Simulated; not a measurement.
NbAu₂ in space group P6/mmm (No. 191; Nb on 1a, Au on 2d), plane-wave PAW r²SCAN, all energies at zero smearing, with the estimated change up to a 700 eV cutoff added, with one set of potentials and settings (totals compare only within such a set). Cell of 3 atoms (1 Nb, 2 Au): -30891.162 eV.

```csv
element,reference phase,E (eV/atom)
Nb,"Im-3m, 1 atoms in the cell",-4563.6321
Au,"Fm-3m, 1 atoms in the cell",-13163.5078
```

Formation energy per atom, worked out: (-30891.162 − 1×(-4563.6321) − 2×(-13163.5078))/3 = -0.171 eV/atom (-17 kJ per mol of atoms), at 0 K, without zero-point energy or fitted corrections.

Measured, for comparison: ΔH_f (eV/atom) -0.14 [room temperature; 298 K; as given in Amanda Wang, Ryan Kingsbury, Matthew McDermott et al., Scientific Reports (2021), doi:10.1038/s41598-021-94550-5] against -0.17. The calculation is for a static lattice.

The workflow started from a Materials Project entry (that database holds measured and hypothetical structures alike); the Crystallography Open Database files this formula in space group No. 191, but the cells were not matched. Whether it is the stable phase at ambient conditions was not checked. Symmetry was held in the r²SCAN relaxation; its stability against distortions is not shown here. The run is not spin-polarised. The references are the lowest solids computed at this level, not always the standard phases. Spin–orbit coupling is left out wherever it is not named.

Potentials: the later of the program's two PAW sets.
